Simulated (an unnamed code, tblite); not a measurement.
# CrF2: which spin state is lowest

Is the quintet the ground state of CrF2? Other spin states are computed and compared level by level.

Computed with the unnamed code, Gaussian basis. Level: as each input shows.

Levels to be run: singlet, relaxed (GFN1-xTB, GFN2-xTB, PBE0-D4/def2-TZVP, PBE-D4/def2-TZVP, r2SCAN-D4/def2-TZVP, HF/def2-TZVP, ωB97M-V/def2-TZVP, LC-ωPBE/def2-TZVP, BLYP-D4/def2-TZVP, BHLYP-D4/def2-TZVP, PBE-QIDH/def2-TZVP, B97M-V/def2-TZVP, CAM-B3LYP-D4/def2-TZVP, r2SCANh-D4/def2-TZVP, revPBE-D4/def2-TZVP, B2PLYP/def2-TZVP, B3LYP-D4/def2-TZVP, r2SCAN0-D4/def2-TZVP, ωB97X-V/def2-TZVP, HSE06-D4/def2-TZVP, LDA/def2-TZVP, HF/STO-3G, CCSD(T)/def2-TZVPP, MP2/def2-TZVP, MP2/def2-QZVPP); triplet, relaxed (GFN1-xTB, GFN2-xTB, PBE0-D4/def2-TZVP, PBE-D4/def2-TZVP, r2SCAN-D4/def2-TZVP, HF/def2-TZVP, ωB97M-V/def2-TZVP, LC-ωPBE/def2-TZVP, BLYP-D4/def2-TZVP, BHLYP-D4/def2-TZVP, PBE-QIDH/def2-TZVP, B97M-V/def2-TZVP, CAM-B3LYP-D4/def2-TZVP, r2SCANh-D4/def2-TZVP, revPBE-D4/def2-TZVP, B2PLYP/def2-TZVP, B3LYP-D4/def2-TZVP, r2SCAN0-D4/def2-TZVP, ωB97X-V/def2-TZVP, HSE06-D4/def2-TZVP, LDA/def2-TZVP, HF/STO-3G, MP2/def2-TZVP, RPA/def2-TZVP, MP2/def2-QZVPP); broken-symmetry singlet, at the geometry of the singlet (PBE0-D4/def2-TZVP, PBE-D4/def2-TZVP, r2SCAN-D4/def2-TZVP); the quintet's energies come from earlier runs.

22 further runs of the same task are left out: 1 for a known fault of the program, 21 that didn't finish.

### 1 The relaxed structure

The quintet was relaxed beforehand with B3LYP-D4/def2-TZVP.

3 atoms, charge 0, spin multiplicity 5.

Atoms are counted from 1 here; the program's logs count them from 0.

Bond lengths: Cr1–F2 1.776 Å, Cr1–F3 1.776 Å. Angles: F2–Cr1–F3 137.5°.

Coordinates:

| atom | x (Å) | y (Å) | z (Å) |
| --- | --- | --- | --- |
| Cr1 | -0.37215 | -0.21417 | -0.00594 |
| F2 | 0.17063 | 0.08798 | 1.65796 |
| F3 | 0.20151 | 0.12618 | -1.65201 |

Formally the metal is d4. No spin-orbit coupling is included.

### 2 Relaxing the singlet

in.yaml reads:

```yaml
crystal:
  periodic: [false, false, false]
  atoms:
    - {symbol: Cr, position_ang: [-0.372145, -0.214170, -0.005941]}
    - {symbol: F, position_ang: [0.170631, 0.087976, 1.657959]}
    - {symbol: F, position_ang: [0.201514, 0.126184, -1.652008]}
basis:
  gaussian: {orbitals: def2-TZVP}
hamiltonian: {xc: {name: B3LYP}, dispersion: d4}
scf: {omitted_lower_state_checks: [starts]}
output: {orbitals: {seedname: orbitals}}
relax: {f_tol: 0.02, max_steps: 100}
```

Launch:

```bash
$ dft run in.yaml --threads 2 --pin off --events-out ev --progress --plain --max-ram 4352MiB
```

Standard output (excerpt; [...] marks lines left out):

```text
Functional definition: B3LYP
  name "B3LYP"
  cite "Stephens, Devlin, Chabalowski & Frisch, J. Phys. Chem. 98, 11623 (1994) doi:10.1021/j100096a001"
  cite "Becke, Phys. Rev. A 38, 3098 (1988) doi:10.1103/PhysRevA.38.3098"
  cite "Lee, Yang & Parr, Phys. Rev. B 37, 785 (1988) doi:10.1103/PhysRevB.37.785"
  cite "Vosko, Wilk & Nusair, Can. J. Phys. 58, 1200 (1980) doi:10.1139/p80-159"
[...]
798 factors; their error is unknown
[...]
mean field -33857.77638904 eV, -1244.2503326722 hartree, gradient 2.9e-8 eV, S^2 0.000000; 0 other end points of the search recorded, 0 dependent functions left out
[...]
reference -33857.77661333 eV, -1244.2503409146 hartree; 21, 21 occupied and 86, 86 virtual orbitals, 798 factors
[...]
798 factors; their error is unknown
[...]
mean field -33857.82400829 eV, -1244.2520826473 hartree, gradient 3.8e-6 eV, S^2 0.000000; 0 other end points of the search recorded, 0 dependent functions left out
[...]
reference -33857.82423164 eV, -1244.2520908553 hartree; 21, 21 occupied and 86, 86 virtual orbitals, 798 factors
Total energy: -33857.88178213 eV, -1244.2542057967 hartree
Atom 0 at    -0.354550    -0.204044    -0.005660 Å, force     0.002731     0.001571     0.000044 eV/Å
Atom 1 at     0.162165     0.083323     1.622321 Å, force    -0.001371    -0.000792     0.000544 eV/Å
Atom 2 at     0.192385     0.120711    -1.616651 Å, force    -0.001360    -0.000779    -0.000588 eV/Å
Dipole moment:    -0.357635    -0.205816    -0.005713 e Å
Checks for a lower state left out: starts
```

Run time: 21 s. Hardware: 2 threads of Arm Neoverse V2, shared host.

Relaxation path:

| step | energy from step 1 (eV) | largest force component (eV/Å) |
| --- | --- | --- |
| 1 | 0.0000 | 0.9685 |
| 2 | -0.0355 | 0.5182 |
| 3 | -0.0482 | 0.0495 |
| 4 | -0.0483 | 0.0036 |
| 5 | -0.0483 | 0.0027 |

The force was under the threshold of 0.02 eV/Å already at step 4, but the program went on to step 5.

Distances of close pairs at the start and the end, largest changes first:

| bond | before (Å) | after (Å) | change (Å) |
| --- | --- | --- | --- |
| Cr1–F3 | 1.776 | 1.732 | -0.044 |
| Cr1–F2 | 1.776 | 1.732 | -0.044 |

### 3 Singlet, GFN1-xTB

Tight binding, by tblite at 300 K electronic temperature and without a spin-polarisation term:

```python
tblite.interface.Calculator('GFN1-xTB', numbers, positions, charge=0, uhf=0).singlepoint()
```

Energy -329.3288 eV, HOMO -12.44 eV, LUMO -12.00 eV.

### 4 Singlet, GFN2-xTB

Tight binding, by tblite at 300 K electronic temperature and without a spin-polarisation term:

```python
tblite.interface.Calculator('GFN2-xTB', numbers, positions, charge=0, uhf=0).singlepoint()
```

Energy -314.0648 eV, HOMO -9.23 eV, LUMO -8.96 eV.

### 5 Singlet, PBE0-D4/def2-TZVP

start.molden holds the orbitals of an earlier run on this state, given as this run's starting guess.

in.yaml reads:

```yaml
crystal:
  periodic: [false, false, false]
  atoms:
    - {symbol: Cr, position_ang: [-0.354550, -0.204044, -0.005660]}
    - {symbol: F, position_ang: [0.162165, 0.083323, 1.622321]}
    - {symbol: F, position_ang: [0.192385, 0.120711, -1.616651]}
basis:
  gaussian: {orbitals: def2-TZVP, initial_orbitals: start.molden}
hamiltonian: {xc: pbe0, dispersion: d4}
output: {orbitals: {seedname: orbitals}}
```

Same command.

Standard output (excerpt; [...] marks lines left out):

```text
Functional definition: PBE0
  name "PBE0"
  cite "Adamo & Barone, J. Chem. Phys. 110, 6158 (1999) doi:10.1063/1.478522"
  cite "Perdew, Burke & Ernzerhof, Phys. Rev. Lett. 77, 3865 (1996) doi:10.1103/PhysRevLett.77.3865"
  parent pbe
[...]
801 factors; their error is unknown
[...]
mean field -33845.68555892 eV, -1243.8060028607 hartree, gradient 2.9e-6 eV, S^2 0.000000; 4 other end points of the search recorded, 0 dependent functions left out
reference -33845.68559541 eV, -1243.8060042016 hartree; 21, 21 occupied and 86, 86 virtual orbitals, 801 factors
Total energy: -33845.71470269 eV, -1243.8070738745 hartree
```

It took 4.6 s on 2 threads of Arm Neoverse V2, shared host.

From the report: HOMO -6.84 eV, LUMO -3.75 eV.

### 6 Singlet, PBE-D4/def2-TZVP

Edit in.yaml of step 5 so:

```diff
@@ -8,3 +8,4 @@
   gaussian: {orbitals: def2-TZVP, initial_orbitals: start.molden}
-hamiltonian: {xc: pbe0, dispersion: d4}
+hamiltonian: {xc: pbe, dispersion: d4}
+scf: {omitted_lower_state_checks: [starts]}
 output: {orbitals: {seedname: orbitals}}
```

Same command.

Standard output (excerpt; [...] marks lines left out):

```text
Functional definition: PBE
  name "PBE"
  cite "Perdew, Burke & Ernzerhof, Phys. Rev. Lett. 77, 3865 (1996) doi:10.1103/PhysRevLett.77.3865"
  parent pbe
[...]
741 factors; their error is unknown
[...]
mean field -33845.96284122 eV, -1243.8161927971 hartree, gradient 1.6e-6 eV, S^2 0.000000; 0 other end points of the search recorded, 0 dependent functions left out
reference -33845.96289155 eV, -1243.8161946468 hartree; 21, 21 occupied and 86, 86 virtual orbitals, 741 factors
Total energy: -33845.99789693 eV, -1243.8174810708 hartree
Checks for a lower state left out: starts
```

Run time: 2.2 s. Hardware: 2 threads of Arm Neoverse V2, shared host.

HOMO -5.23 eV, LUMO -5.74 eV. Doubts: an empty level lies below a filled one.

### 7 Singlet, r2SCAN-D4/def2-TZVP

Edit in.yaml of step 6 so:

```diff
@@ -8,3 +8,3 @@
   gaussian: {orbitals: def2-TZVP, initial_orbitals: start.molden}
-hamiltonian: {xc: pbe, dispersion: d4}
+hamiltonian: {xc: r2scan, dispersion: d4}
 scf: {omitted_lower_state_checks: [starts]}
```

The command is unchanged.

Standard output (excerpt; [...] marks lines left out):

```text
Functional definition: r2SCAN
  name "r2SCAN"
  cite "Furness, Kaplan, Ning, Perdew & Sun, J. Phys. Chem. Lett. 11, 8208 (2020) doi:10.1021/acs.jpclett.0c02405"
  cite "Furness, Kaplan, Ning, Perdew & Sun, J. Phys. Chem. Lett. 11, 9248 (2020) doi:10.1021/acs.jpclett.0c03077"
  parent r2scan
[...]
741 factors; their error is unknown
[...]
mean field -33853.99887178 eV, -1244.1115114735 hartree, gradient 9.5e-6 eV, S^2 0.000000; 0 other end points of the search recorded, 0 dependent functions left out
reference -33853.99888862 eV, -1244.1115120922 hartree; 21, 21 occupied and 86, 86 virtual orbitals, 741 factors
Total energy: -33854.00648222 eV, -1244.1117911518 hartree
Checks for a lower state left out: starts
```

Run time: 6.5 s. Hardware: 2 threads of Arm Neoverse V2, shared host.

From the report: HOMO -5.51 eV, LUMO -5.34 eV.

### 8 Singlet, HF/def2-TZVP

Edit in.yaml of step 7 so:

```diff
@@ -8,3 +8,3 @@
   gaussian: {orbitals: def2-TZVP, initial_orbitals: start.molden}
-hamiltonian: {xc: r2scan, dispersion: d4}
+hamiltonian: {xc: hf}
 scf: {omitted_lower_state_checks: [starts]}
```

Same command.

Standard output (excerpt; [...] marks lines left out):

```text
Functional definition: HF
  name "HF"
  cite "Fock, Z. Phys. 61, 126 (1930) doi:10.1007/BF01340294"
  parent pbe
[...]
966 factors; their error is unknown
[...]
mean field -33802.59013490 eV, -1242.2222752392 hartree, gradient 4.9e-6 eV, S^2 0.000000; 0 other end points of the search recorded, 0 dependent functions left out
reference -33802.59013490 eV, -1242.2222752392 hartree; 21, 21 occupied and 86, 86 virtual orbitals, 966 factors
Total energy: -33802.59013490 eV, -1242.2222752392 hartree
Checks for a lower state left out: starts
```

It took 1.1 s on 2 threads of Arm Neoverse V2, shared host.

From the report: HOMO -11.19 eV, LUMO 1.04 eV.

### 9 Singlet, ωB97M-V/def2-TZVP

Edit in.yaml of step 8 so:

```diff
@@ -8,3 +8,3 @@
   gaussian: {orbitals: def2-TZVP, initial_orbitals: start.molden}
-hamiltonian: {xc: hf}
+hamiltonian: {xc: {name: wB97M-V}}
 scf: {omitted_lower_state_checks: [starts]}
```

Same command.

Standard output (excerpt; [...] marks lines left out):

```text
Functional definition: wB97M-V
  name "wB97M-V"
  cite "Mardirossian & Head-Gordon, J. Chem. Phys. 144, 214110 (2016) doi:10.1063/1.4952647"
  cite "Becke, J. Chem. Phys. 107, 8554 (1997) doi:10.1063/1.475007"
  cite "Vydrov & Van Voorhis, J. Chem. Phys. 133, 244103 (2010) doi:10.1063/1.3521275"
  # Of w^i u^j: cxij and so on, Table III.
[...]
  gx(w, u) = 1 - cx + cx01*u + cx10*w
[...]
771 factors; their error is unknown
148 factors; integrals over basis functions are off by at most 9.1e-5 eV
[...]
mean field -33854.15381688 eV, -1244.1172056006 hartree, gradient 4.9e-6 eV, S^2 0.000000; 0 other end points of the search recorded, 0 dependent functions left out
reference -33854.15387513 eV, -1244.1172077413 hartree; 21, 21 occupied and 86, 86 virtual orbitals, 771 factors
Total energy: -33854.15387513 eV, -1244.1172077413 hartree
Checks for a lower state left out: starts
```

It took 16 s on 2 threads of Arm Neoverse V2, shared host.

HOMO -9.45 eV, LUMO -0.99 eV.

### 10 Singlet, LC-ωPBE/def2-TZVP

Edit in.yaml of step 9 so:

```diff
@@ -8,3 +8,3 @@
   gaussian: {orbitals: def2-TZVP, initial_orbitals: start.molden}
-hamiltonian: {xc: {name: wB97M-V}}
+hamiltonian: {xc: {name: LC-wPBE}}
 scf: {omitted_lower_state_checks: [starts]}
```

Same command.

Standard output (excerpt; [...] marks lines left out):

```text
Functional definition: LC-wPBE
  name "LC-wPBE"
  cite "Vydrov & Scuseria, J. Chem. Phys. 125, 234109 (2006) doi:10.1063/1.2409292"
  cite "Heyd & Scuseria, J. Chem. Phys. 120, 7274 (2004) doi:10.1063/1.1668634"
  cite "Ernzerhof & Perdew, J. Chem. Phys. 109, 3313 (1998) doi:10.1063/1.476928"
  cite "Perdew, Burke & Ernzerhof, Phys. Rev. Lett. 77, 3865 (1996) doi:10.1103/PhysRevLett.77.3865"
  parent pbe
[...]
741 factors; their error is unknown
202 factors; integrals over basis functions are off by at most 3.4e-5 eV
[...]
mean field -33848.74384768 eV, -1243.9183928995 hartree, gradient 8.3e-6 eV, S^2 0.000000; 0 other end points of the search recorded, 0 dependent functions left out
reference -33848.74384768 eV, -1243.9183928998 hartree; 21, 21 occupied and 86, 86 virtual orbitals, 741 factors
Total energy: -33848.74384768 eV, -1243.9183928998 hartree
Checks for a lower state left out: starts
```

Run time: 3.2 s. Hardware: 2 threads of Arm Neoverse V2, shared host.

HOMO -9.58 eV, LUMO -1.13 eV.

### 11 Singlet, BLYP-D4/def2-TZVP

Edit in.yaml of step 10 so:

```diff
@@ -8,3 +8,3 @@
   gaussian: {orbitals: def2-TZVP, initial_orbitals: start.molden}
-hamiltonian: {xc: {name: LC-wPBE}}
+hamiltonian: {xc: {name: BLYP}, dispersion: d4}
 scf: {omitted_lower_state_checks: [starts]}
```

Launched as before.

Standard output (excerpt; [...] marks lines left out):

```text
Functional definition: BLYP
  name "BLYP"
  cite "Becke, Phys. Rev. A 38, 3098 (1988) doi:10.1103/PhysRevA.38.3098"
  cite "Lee, Yang & Parr, Phys. Rev. B 37, 785 (1988) doi:10.1103/PhysRevB.37.785"
[...]
741 factors; their error is unknown
[...]
mean field -33858.66340260 eV, -1244.2829298192 hartree, gradient 6.3e-6 eV, S^2 0.000000; 0 other end points of the search recorded, 0 dependent functions left out
reference -33858.66370042 eV, -1244.2829407640 hartree; 21, 21 occupied and 86, 86 virtual orbitals, 741 factors
Total energy: -33858.74195400 eV, -1244.2858165301 hartree
Checks for a lower state left out: starts
```

Wall time 2.1 s (2 threads of Arm Neoverse V2, shared host).

From the report: HOMO -5.25 eV, LUMO -5.61 eV. Doubts: an empty level lies below a filled one.

### 12 Singlet, BHLYP-D4/def2-TZVP

Edit in.yaml of step 11 so:

```diff
@@ -8,3 +8,3 @@
   gaussian: {orbitals: def2-TZVP, initial_orbitals: start.molden}
-hamiltonian: {xc: {name: BLYP}, dispersion: d4}
+hamiltonian: {xc: {name: BHLYP}, dispersion: d4}
 scf: {omitted_lower_state_checks: [starts]}
```

Launched as before.

Standard output (excerpt; [...] marks lines left out):

```text
Functional definition: BHLYP
  name "BHLYP"
  cite "Becke, J. Chem. Phys. 98, 1372 (1993) doi:10.1063/1.464304"
  cite "Becke, Phys. Rev. A 38, 3098 (1988) doi:10.1103/PhysRevA.38.3098"
  cite "Lee, Yang & Parr, Phys. Rev. B 37, 785 (1988) doi:10.1103/PhysRevB.37.785"
[...]
900 factors; their error is unknown
[...]
mean field -33853.84613530 eV, -1244.1058985112 hartree, gradient 9.4e-6 eV, S^2 0.000000; 0 other end points of the search recorded, 0 dependent functions left out
reference -33853.84627904 eV, -1244.1059037934 hartree; 21, 21 occupied and 86, 86 virtual orbitals, 900 factors
Total energy: -33853.89230957 eV, -1244.1075953843 hartree
Checks for a lower state left out: starts
```

Run time: 3.5 s. Hardware: 2 threads of Arm Neoverse V2, shared host.

Report: HOMO -8.56 eV, LUMO -1.59 eV.

### 13 Singlet, PBE-QIDH/def2-TZVP

Edit in.yaml of step 12 so:

```diff
@@ -8,4 +8,3 @@
   gaussian: {orbitals: def2-TZVP, initial_orbitals: start.molden}
-hamiltonian: {xc: {name: BHLYP}, dispersion: d4}
+hamiltonian: {xc: {name: PBE-QIDH}}
 scf: {omitted_lower_state_checks: [starts]}
-output: {orbitals: {seedname: orbitals}}
```

The command is unchanged.

Standard output (excerpt; [...] marks lines left out):

```text
Functional definition: PBE-QIDH
  name "PBE-QIDH"
  cite "Brémond, Sancho-García, Pérez-Jiménez & Adamo, J. Chem. Phys. 141, 031101 (2014) doi:10.1063/1.4890314"
  cite "Perdew, Burke & Ernzerhof, Phys. Rev. Lett. 77, 3865 (1996) doi:10.1103/PhysRevLett.77.3865"
[...]
837 factors; integrals over basis functions are off by at most 5.7e-4 eV
[...]
7 core orbitals not correlated: weight in the atoms' cores, before any rotation towards them, 1.000 or more for the frozen orbitals, at most 0.000 for the correlated occupied ones
reference -33831.42451116 eV, -1243.2819190220 hartree; 14, 14 occupied and 86, 86 virtual orbitals, 837 factors
second order -27.55847605 eV of doubles, -0.00000000 eV of singles
Total energy: -33840.61066984 eV, -1243.6195041270 hartree
Checks for a lower state left out: starts
```

Wall time 3.2 s (2 threads of Arm Neoverse V2, shared host).

 Doubts: restricted state is unstable towards broken spin symmetry.

### 14 Singlet, B97M-V/def2-TZVP

Edit in.yaml of step 13 so:

```diff
@@ -8,3 +8,4 @@
   gaussian: {orbitals: def2-TZVP, initial_orbitals: start.molden}
-hamiltonian: {xc: {name: PBE-QIDH}}
+hamiltonian: {xc: {name: B97M-V}}
 scf: {omitted_lower_state_checks: [starts]}
+output: {orbitals: {seedname: orbitals}}
```

Launched as before.

Standard output (excerpt; [...] marks lines left out):

```text
Functional definition: B97M-V
  name "B97M-V"
  cite "Mardirossian & Head-Gordon, J. Chem. Phys. 142, 074111 (2015) doi:10.1063/1.4907719"
  cite "Becke, J. Chem. Phys. 107, 8554 (1997) doi:10.1063/1.475007"
  cite "Vydrov & Van Voorhis, J. Chem. Phys. 133, 244103 (2010) doi:10.1063/1.3521275"
  # Of w^i u^j: cxij and so on, Table III.
[...]
  gx(w, u) = cx00 + cx01*u + cx02*u^2 + (cx10 + cx11*u)*w
[...]
      + integral(e_c_pw_mod_opposite_spin*gos(b97_w_opposite, b97_u_opposite)) + vv10(b, c)
[...]
741 factors; their error is unknown
[...]
mean field -33848.43500175 eV, -1243.9070430210 hartree, gradient 3.6e-6 eV, S^2 0.000000; 0 other end points of the search recorded, 0 dependent functions left out
reference -33848.43507513 eV, -1243.9070457177 hartree; 21, 21 occupied and 86, 86 virtual orbitals, 741 factors
Total energy: -33848.43507513 eV, -1243.9070457177 hartree
Checks for a lower state left out: starts
```

It took 11 s on 2 threads of Arm Neoverse V2, shared host.

Report: HOMO -5.62 eV, LUMO -4.94 eV.

### 15 Singlet, CAM-B3LYP-D4/def2-TZVP

Edit in.yaml of step 14 so:

```diff
@@ -8,3 +8,3 @@
   gaussian: {orbitals: def2-TZVP, initial_orbitals: start.molden}
-hamiltonian: {xc: {name: B97M-V}}
+hamiltonian: {xc: {name: CAM-B3LYP}, dispersion: d4}
 scf: {omitted_lower_state_checks: [starts]}
```

Launched as before.

Standard output (excerpt; [...] marks lines left out):

```text
Functional definition: CAM-B3LYP
  name "CAM-B3LYP"
  cite "Yanai, Tew & Handy, Chem. Phys. Lett. 393, 51 (2004) doi:10.1016/j.cplett.2004.06.011"
  cite "Iikura, Tsuneda, Yanai & Hirao, J. Chem. Phys. 115, 3540 (2001) doi:10.1063/1.1383587"
  cite "Becke, Phys. Rev. A 38, 3098 (1988) doi:10.1103/PhysRevA.38.3098"
  cite "Lee, Yang & Parr, Phys. Rev. B 37, 785 (1988) doi:10.1103/PhysRevB.37.785"
[...]
798 factors; their error is unknown
155 factors; integrals over basis functions are off by at most 5.6e-5 eV
[...]
mean field -33857.29658453 eV, -1244.2327001817 hartree, gradient 2.0e-6 eV, S^2 0.000000; 0 other end points of the search recorded, 0 dependent functions left out
reference -33857.29669274 eV, -1244.2327041582 hartree; 21, 21 occupied and 86, 86 virtual orbitals, 798 factors
Total energy: -33857.32629056 eV, -1244.2337918582 hartree
Checks for a lower state left out: starts
```

Run time: 3.7 s. Hardware: 2 threads of Arm Neoverse V2, shared host.

From the report: HOMO -8.42 eV, LUMO -2.41 eV.

### 16 Singlet, r2SCANh-D4/def2-TZVP

Edit in.yaml of step 15 so:

```diff
@@ -8,3 +8,3 @@
   gaussian: {orbitals: def2-TZVP, initial_orbitals: start.molden}
-hamiltonian: {xc: {name: CAM-B3LYP}, dispersion: d4}
+hamiltonian: {xc: {name: r2SCANh}, dispersion: d4}
 scf: {omitted_lower_state_checks: [starts]}
```

Same command.

Standard output (excerpt; [...] marks lines left out):

```text
Functional definition: r2SCANh
  name "r2SCANh"
  cite "Bursch, Neugebauer, Ehlert & Grimme, J. Chem. Phys. 156, 134105 (2022) doi:10.1063/5.0086040"
  cite "Furness, Kaplan, Ning, Perdew & Sun, J. Phys. Chem. Lett. 11, 8208 (2020) doi:10.1021/acs.jpclett.0c02405"
  cite "Furness, Kaplan, Ning, Perdew & Sun, J. Phys. Chem. Lett. 11, 9248 (2020) doi:10.1021/acs.jpclett.0c03077"
  parent r2scan
[...]
753 factors; their error is unknown
[...]
mean field -33853.13043012 eV, -1244.0795968309 hartree, gradient 6.3e-6 eV, S^2 0.000000; 0 other end points of the search recorded, 0 dependent functions left out
reference -33853.13044525 eV, -1244.0795973871 hartree; 21, 21 occupied and 86, 86 virtual orbitals, 753 factors
Total energy: -33853.13864290 eV, -1244.0798986449 hartree
Checks for a lower state left out: starts
```

Wall time 6 s (2 threads of Arm Neoverse V2, shared host).

Report: HOMO -6.13 eV, LUMO -4.61 eV.

### 17 Singlet, revPBE-D4/def2-TZVP

Edit in.yaml of step 16 so:

```diff
@@ -8,3 +8,3 @@
   gaussian: {orbitals: def2-TZVP, initial_orbitals: start.molden}
-hamiltonian: {xc: {name: r2SCANh}, dispersion: d4}
+hamiltonian: {xc: {name: revPBE}, dispersion: d4}
 scf: {omitted_lower_state_checks: [starts]}
```

Launched as before.

Standard output (excerpt; [...] marks lines left out):

```text
Functional definition: revPBE
  name "revPBE"
  cite "Zhang & Yang, Phys. Rev. Lett. 80, 890 (1998) doi:10.1103/PhysRevLett.80.890"
  cite "Perdew, Burke & Ernzerhof, Phys. Rev. Lett. 77, 3865 (1996) doi:10.1103/PhysRevLett.77.3865"
[...]
741 factors; their error is unknown
[...]
mean field -33852.68931170 eV, -1244.0633860282 hartree, gradient 6.7e-7 eV, S^2 0.000000; 0 other end points of the search recorded, 0 dependent functions left out
reference -33852.68937429 eV, -1244.0633883283 hartree; 21, 21 occupied and 86, 86 virtual orbitals, 741 factors
Total energy: -33852.79276223 eV, -1244.0671877648 hartree
Checks for a lower state left out: starts
```

It took 2.2 s on 2 threads of Arm Neoverse V2, shared host.

Report: HOMO -5.14 eV, LUMO -5.59 eV. Doubts: an empty level lies below a filled one.

### 18 Singlet, B2PLYP/def2-TZVP

Edit in.yaml of step 17 so:

```diff
@@ -8,4 +8,3 @@
   gaussian: {orbitals: def2-TZVP, initial_orbitals: start.molden}
-hamiltonian: {xc: {name: revPBE}, dispersion: d4}
+hamiltonian: {xc: {name: B2PLYP}}
 scf: {omitted_lower_state_checks: [starts]}
-output: {orbitals: {seedname: orbitals}}
```

The command is unchanged.

Standard output (excerpt; [...] marks lines left out):

```text
Functional definition: B2PLYP
  name "B2PLYP"
  cite "Grimme, J. Chem. Phys. 124, 034108 (2006) doi:10.1063/1.2148954"
  cite "Becke, Phys. Rev. A 38, 3098 (1988) doi:10.1103/PhysRevA.38.3098"
  cite "Lee, Yang & Parr, Phys. Rev. B 37, 785 (1988) doi:10.1103/PhysRevB.37.785"
[...]
837 factors; integrals over basis functions are off by at most 5.7e-4 eV
[...]
7 core orbitals not correlated: weight in the atoms' cores, before any rotation towards them, 1.000 or more for the frozen orbitals, at most 0.000 for the correlated occupied ones
reference -33840.66127051 eV, -1243.6213636671 hartree; 14, 14 occupied and 86, 86 virtual orbitals, 837 factors
second order -30.17499442 eV of doubles, -0.00000000 eV of singles
Total energy: -33848.80851900 eV, -1243.9207695268 hartree
Checks for a lower state left out: starts
```

Wall time 3.2 s (2 threads of Arm Neoverse V2, shared host).

 Doubts: restricted state is unstable towards broken spin symmetry.

(Part 1 of 4 ends here.)
